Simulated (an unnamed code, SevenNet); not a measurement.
# Ladder of methods for the equilibrium lattice constant a of rock-salt ScN

Reference value: 4.501 Å (measured, room temperature, not corrected to a static lattice, our sources range from 4.500 to 4.520; as tabulated in Ekuma et al. (2012), arXiv:1206.4277).

What do SevenNet-0, LDA, PBE, rVV10, r²SCAN, r²SCAN-D4, r²SCAN+rVV10, PBE0, Hartree–Fock give, and how far is each from the reference?


```
level (code)           value (Å)  difference (%)
---------------------  ---------  --------------
SevenNet-0                 4.512           +0.24
LDA (unnamed code)               4.428           -1.62
PBE (unnamed code)               4.511           +0.22
rVV10 (unnamed code)             4.530           +0.64
r²SCAN (unnamed code)            4.498           -0.07
r²SCAN-D4 (unnamed code)         4.484           -0.38
r²SCAN+rVV10 (unnamed code)      4.489           -0.27
PBE0 (unnamed code)              4.489           -0.27
Hartree–Fock (unnamed code)      4.562           +1.36
```

The reference is not for a static lattice or low temperature, so close values are not ranked against it. Off by more than 1.25 %, or 1.75 % on the side where a correction would as a rule narrow the miss (bounds picked here): Hartree–Fock (+1.36 %).

The measured value isn't corrected to a static lattice, so vibrations enter the comparison. A static lattice is as a rule a little smaller than the measured one.  Cutoffs and k meshes differ between the levels. The unnamed code's density-functional and Hartree–Fock values are scalar-relativistic unless marked +SOC, with PAW data made under PBE.

Machine-learned potentials (SevenNet-0) are trained on DFT data: a solid inside that data is no test of them.

Differences are worked out from the printed values.

The unnamed code is an electronic-structure program.
